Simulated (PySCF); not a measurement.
## Isomers of C4H8O: computed energies against enthalpies of formation

**The experiment to reproduce.**

From CRC Handbook of Chemistry and Physics, for the gas at 298.15 K: enthalpy of formation of `CCC(C)=O` (2-butanone) -238.5 kJ/mol; enthalpy of formation of `C=COCC` (ethyl vinyl ether) -140.8 kJ/mol.

How close the calculation comes is told at the end.

Differences of these values give the isomerisation enthalpies. Geometries: GFN2-xTB; runs in PySCF, gas phase, with a dispersion term only where the level names one. Total electronic energies (Eh):

```
  SMILES  PBE0/pcSseg-1
CCC(C)=O     -232.16755
  C=COCC     -232.12895
```

Zero-point and thermal terms are left out, so the computed numbers are electronic energies.

**Comparison with experiment**

Relative to `CCC(C)=O`, the lowest by measurement, in kJ/mol (measured: enthalpies at 298.15 K; computed: electronic energies):

```tsv
SMILES	measured	PBE0/pcSseg-1
CCC(C)=O	0.0	0.0
C=COCC	97.7	101.3
```

Measured values: -238.5 kJ/mol (298.15 K; CRC Handbook of Chemistry and Physics) for the first row; the others come from the same table. Unsigned miss: PBE0/pcSseg-1 3.6 kJ/mol. One conformer stands for `CCC(C)=O` and `C=COCC`, not necessarily the lowest, while the measurement averages over conformers. Where a level misses, the cause wasn't examined.

The values belong to the conformer `[CH2:1]=[CH:2][O:3][CH2:4][CH3:5]`: C1–C2–O3–C4 0°, C2–O3–C4–C5 180°.

Run times: of two timed runs behind this (PBE0/pcSseg-1 NMR shielding; inputs of 13 atoms), the shorter needed 7.1 s of wall time and the longer 7.7 s, on one thread (processor not recorded).
